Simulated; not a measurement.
MoSe2 (P6_3/mmc): measured values beside static-lattice DFT from the program (plane waves, PAW), each functional on its own relaxed cell.

Basis and source of the measured values:
- a, c: room temperature; 300 K; as given in arXiv:1605.07067
- gap: bulk 2H; room temperature; as given in Carlos M. O. Bastos, Rafael Besse, Juarez L. F. Da Silva et al., Physical Review Materials (2019), arXiv:1903.08112

| quantity | measured | LDA | PBE | PBE+D3(BJ) |
|---|---|---|---|---|
| a (Å) | … | 3.248 | 3.321 | 3.277 |
| c (Å) | … | 12.742 | 15.151 | 12.733 |
| gap (eV) | … | 0.72 | 1.42 | 0.74 |

Complete the blanks.


- a (Å), measured: 3.289
- c (Å), measured: 12.927
- gap (eV), measured: 1.09

PBE's c is over 15 % too long because PBE lacks the dispersion attraction between the layers; the phase is the same.

Where the basis is not the static lattice, differences also hold thermal and zero-point effects, which the calculations leave out.

Relaxed far from the usual cell of the phase: MoSe2, P6_3/mmc (Mo on 2c, Se on 4f) with PBE. Weakly bound layers, chains or molecules computed without a dispersion correction, so cells and soft constants are ill determined: MoSe2, P6_3/mmc (Mo on 2c, Se on 4f) with LDA; MoSe2, P6_3/mmc (Mo on 2c, Se on 4f) with PBE. All cells were relaxed under the symmetry of their starts (and spin orders); stability against distortions was not tested throughout. Rows with no word on spin ran without spin polarisation. Scalar-relativistic: spin–orbit coupling is off unless named, which matters more the heavier the elements.

Potentials: the later of the program's two PAW sets.

The program is a plane-wave DFT code.
